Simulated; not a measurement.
For rock-salt MgSe, PBEsol (PAW) gives:

| Item | Value |
|---|---|
| equilibrium lattice constant a | 5.450 Å |
| bulk modulus B0 | 64.7 GPa |
| cohesive energy | 3.62 eV/atom |
| band gap at the measured cell | 1.77 eV |
| formation enthalpy | -1.263 eV/atom |

What does B3LYP (VWN-RPA form) (plane waves, PAW) give for the same quantities?


- lattice constant a: 5.526 Å (rises by 1.4 %)
- bulk modulus: 61.1 GPa (decreases by 5.6 %)
- cohesive energy: 2.98 eV/atom (drops by 0.64 eV/atom)
- band gap at the measured cell: 3.11 eV (increases by 1.34 eV)
- formation enthalpy: -1.458 eV/atom (moves by -0.195 eV/atom)

For comparison: lattice constant a 5.46 Å (measured, room temperature, no zero-point or thermal correction; as tabulated in Lucero et al. (2012), arXiv:1111.4515); formation enthalpy -1.52 eV/atom (measured, 298 K, no zero-point or thermal correction; as tabulated in Zhang et al. (2018), doi:10.1038/s41524-018-0065-z).

Changes are worked out from the printed values.

Unless a cell is named, each level is at its own relaxed cell (PBEsol 20.23, B3LYP (VWN-RPA form) 21.09 Å³/atom).

Levels without +SOC have no spin–orbit coupling; where heavier elements are present it shifts gaps, mostly down, and can invert bands. Density-functional gaps are differences of (generalised) Kohn–Sham levels.

The program's density-functional and Hartree–Fock values are scalar-relativistic unless marked +SOC, with PAW data made under PBE.
